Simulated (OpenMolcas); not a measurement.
# NF3 (nitrogen trifluoride) at O3LYP/ANO-RCC-VDZ (DKH2)

What is the vertical electron affinity of NF3 (nitrogen trifluoride) at O3LYP/ANO-RCC-VDZ (DKH2)? 

The calculation is run with OpenMolcas 26.06.

**The experiment to reproduce.**

From NIST CCCBDB, for the gas: dipole moment 0.23 D.

The runs below are set against these values where they give the same quantity.

### Step 1. The molecule

NF3 has 4 atoms, charge 0, and is taken as a singlet. As SMILES, `FN(F)F`. Geometry: relaxed at PBE0-D4/def2-TZVP.

Bond lengths: F1–N2 1.360 Å, N2–F3 1.360 Å, N2–F4 1.360 Å. Angles: F1–N2–F3 102.1°, F1–N2–F4 102.1°, F3–N2–F4 102.1°.

### Step 2. A single-point energy at O3LYP/ANO-RCC-VDZ (DKH2)

Input file job.input:

```
&GATEWAY
Coord
4
bohr
F      1.16031074     0.00064251     2.01620549
N      0.66786701    -0.14012319    -0.50313958
F     -1.20239494    -1.90199045    -0.59004809
F     -0.62578281     2.04149003    -0.92301783
Basis=ANO-RCC-VDZ
Group=NoSym
&SEWARD
GridInput
Grid=SG1Grid
End of Grid
&SCF
KSDFT=O3LYP
PrOrbitals=1 1
```

Run with:

```bash
$ export MOLCAS_MEM=1860
$ pymolcas job.input > job.log
```

What it wrote, shortened:

```text
--- Start Module: gateway ---
[...]
--- Stop Module: gateway /rc=_RC_ALL_IS_WELL_ ---
--- Start Module: seward ---
[...]
      Basis functions           36
--- Stop Module: seward /rc=_RC_ALL_IS_WELL_ ---
[...]
--- Start Module: scf ---
[...]
       Convergence after  10 Iterations
[...]
::    Total KS-DFT energy                            -354.3267525610
[...]
      Total spin, S                                     0.0000000000
[...]
      Total electronic charge=   34.000000
      Total            charge=   -0.000000
[...]
      Dipole Moment (debye):
      Origin of the operator (angstrom)=   -0.0249    0.0052    0.0187
                   X=  2.0740E-01               Y= -4.3416E-02               Z= -1.5616E-01           Total=  2.6323E-01
      Quadrupole Moment (debye*angstrom):
[...]
--- Stop Module: scf /rc=_RC_ALL_IS_WELL_ ---
[...]
```

Run time: 3 s. Hardware: 1 thread of Arm Neoverse V1, shared host; peak memory 0.38 GiB.

### Step 3. The doublet anion

Input file job.inp:

```
&GATEWAY
 Coord
 4
 bohr
 F      1.16031074     0.00064251     2.01620549
 N      0.66786701    -0.14012319    -0.50313958
 F     -1.20239494    -1.90199045    -0.59004809
 F     -0.62578281     2.04149003    -0.92301783
 Basis=ANO-RCC-VDZ
 Group=NoSym

&SEWARD
 GridInput
 Grid=SG1Grid
 End of Grid

&SCF
 UHF
 Charge=-1
 Spin=2
 KSDFT=O3LYP
 PrOrbitals=1 1
```

Run with:

```bash
$ export MOLCAS_MEM=1860
$ pymolcas job.inp > job.log
```

What it wrote, shortened:

```text
--- Start Module: gateway ---
[...]
--- Stop Module: gateway /rc=_RC_ALL_IS_WELL_ ---
--- Start Module: seward ---
[...]
      Basis functions           36
--- Stop Module: seward /rc=_RC_ALL_IS_WELL_ ---
[...]
--- Start Module: scf ---
[...]
       Convergence after  19 Iterations
[...]
::    Total KS-DFT energy                            -354.2242694278
[...]
      Total spin, S                                     0.5008488384
[...]
      Total electronic charge=   35.000000
      Total            charge=   -1.000000
[...]
      Dipole Moment (debye):
      Origin of the operator (angstrom)=   -0.0249    0.0052    0.0187
                   X=  4.6301E-01               Y= -9.5294E-02               Z= -3.4915E-01           Total=  5.8767E-01
      Center of Charge (angstrom)
[...]
--- Stop Module: scf /rc=_RC_ALL_IS_WELL_ ---
[...]
```

It took 4.5 s on 1 thread of Arm Neoverse V1, shared host; peak memory 0.38 GiB.

### Step 4. Outcome

Level: O3LYP/ANO-RCC-VDZ (DKH2).

```
                                         quantity          value
                        singlet NF3: total energy  -354.32675 Eh
                       singlet NF3: dipole moment         0.26 D
                         singlet NF3: HOMO energy       -9.66 eV
                         singlet NF3: LUMO energy       -1.22 eV
                       singlet NF3: HOMO–LUMO gap        8.45 eV
                      doublet anion: total energy  -354.22427 Eh
doublet anion: HOMO energy (highest over α and β)        6.79 eV
 doublet anion: LUMO energy (lowest over α and β)        8.19 eV
                              doublet anion: ⟨S²⟩          0.752
vertical electron affinity (to the doublet anion)      -2.789 eV
```

The anion lies 2.79 eV (269 kJ/mol) above the neutral: the electron isn't bound at this level, and such a value depends on the basis. Without diffuse functions anions come out too high. At O3LYP/ANO-RCC-VDZ: The measured dipole moment is 0.23 D (NIST CCCBDB); the computed value is 0.03 D (14 %) too high. Mulliken charges (doublet anion) run from -0.37 on F1 to +0.12 on N2. The HOMO (doublet anion) lies at positive energy, 6.79 eV; only total energies tell whether the electron is bound.
